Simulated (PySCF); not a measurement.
# BLYP/cc-pVTZ run of CH3N (SMILES C=N)

Aim: the vertical ionisation energy of CH3N at BLYP/cc-pVTZ, from 2 runs. Input form: a Python script.

The calculation is run with PySCF 2.14.0.

2 further runs of the same task are left out: 2 set aside as unsound or not needed.

**Measured values to compare with.**

NIST CCCBDB quotes, for the gas: dipole moment 2 D.

The runs below are set against these values where they give the same quantity.

**1. The molecule**

The species is CH3N (5 atoms), meant as a singlet with charge 0. As SMILES, `C=N`. Geometry: relaxed at PBE0-D4/def2-TZVP.

Bond lengths: C1–N2 1.261 Å, C1–H3 1.096 Å, C1–H4 1.092 Å, N2–H5 1.021 Å. Angles: C1–N2–H5 111.0°, N2–C1–H3 124.9°, N2–C1–H4 118.8°, H3–C1–H4 116.3°.

**2. A single-point energy at BLYP/cc-pVTZ**

Input file job.py:

```python
# C=N
from pyscf import gto, dft

mol = gto.M(
    atom=[
    ('C', (-0.037200, -0.386500, 0.038000)),
    ('N', (0.623200, 0.654300, -0.225900)),
    ('H', (-1.090200, -0.400600, 0.342700)),
    ('H', (0.457500, -1.356900, -0.036200)),
    ('H', (0.046700, 1.489800, -0.118600)),
],
    verbose=3,
    max_memory=1860,
    basis='cc-pvtz',
    spin=0,
)

mf = dft.RKS(mol, xc='blyp')
mf.conv_tol = 1e-10
mf.grids.level = 5
mf.kernel()
if not mf.converged:
    mf = mf.newton().run(mf.mo_coeff, mf.mo_occ)

etot = mf.e_tot
print('E(%s) = %.9f' % ('BLYP', etot))
```

Started as:

```console
$ OMP_NUM_THREADS=1 python job.py
```

The program printed:

```text
converged SCF energy = -94.6324396004754
E(BLYP) = -94.632439600
```

It took 7.8 s on 1 thread of Intel Xeon Platinum 8488C (Sapphire Rapids), shared host; peak memory 0.49 GiB.

**3. The doublet cation, same level**

Input file geometry.xyz:

```xyz
5

C     -0.037200    -0.386500     0.038000
N      0.623200     0.654300    -0.225900
H     -1.090200    -0.400600     0.342700
H      0.457500    -1.356900    -0.036200
H      0.046700     1.489800    -0.118600
```

Input file input.py:

```python
from pyscf import gto, dft

mol = gto.Mole()
mol.atom = 'geometry.xyz'
mol.spin = 1
mol.verbose = 3
mol.max_memory = 1860
mol.charge = 1
mol.basis = 'cc-pvtz'
mol.build()

mf = dft.UKS(mol, xc='blyp')
mf.grids.level = 5
mf.conv_tol = 1e-10
mf.kernel()
if not mf.converged:
    mf = mf.newton().run(mf.mo_coeff, mf.mo_occ)

e_tot = mf.e_tot
print('Final energy', e_tot)
```

Started as:

```console
$ OMP_NUM_THREADS=1 python input.py
```

The program printed:

```text
WARN: HOMO -0.301133854394172 >= LUMO -0.30113385439417

converged SCF energy = -94.2515667527963  <S^2> = 0.7560147  2S+1 = 2.0060057
Final energy -94.25156675279634
```

Wall time 14 s (1 thread of Intel Xeon Platinum 8488C (Sapphire Rapids), shared host); peak memory 0.51 GiB.

**4. Summary of results**

Level: BLYP/cc-pVTZ.

| quantity | value |
| --- | --- |
| singlet CH3N: total energy | -94.63244 Eh |
| singlet CH3N: dipole moment | 1.84 D |
| singlet CH3N: HOMO energy | -6.07 eV |
| singlet CH3N: LUMO energy | -1.41 eV |
| singlet CH3N: HOMO–LUMO gap | 4.66 eV |
| doublet cation: total energy | -94.25157 Eh |
| doublet cation: HOMO energy (highest over α and β) | -16.64 eV |
| doublet cation: LUMO energy (lowest over α and β) | -14.62 eV |
| doublet cation: ⟨S²⟩ | 0.756 |
| vertical ionisation energy (to the doublet cation) | 10.364 eV |

In words: Removing an electron at fixed nuclei costs 10.36 eV (1000 kJ/mol). −ε(HOMO) before ionisation, 6.07 eV, is 4.29 eV below this ionisation energy. Mulliken charges (singlet CH3N) run from -0.21 on N2 to +0.13 on H5; they depend strongly on the basis. At BLYP/cc-pVTZ: The measured dipole moment is 2.00 D (NIST CCCBDB); the computed value is 0.16 D (8 %) too low. Mulliken charges (doublet cation) run from +0.11 on C1 to +0.26 on H5; they depend strongly on the basis.
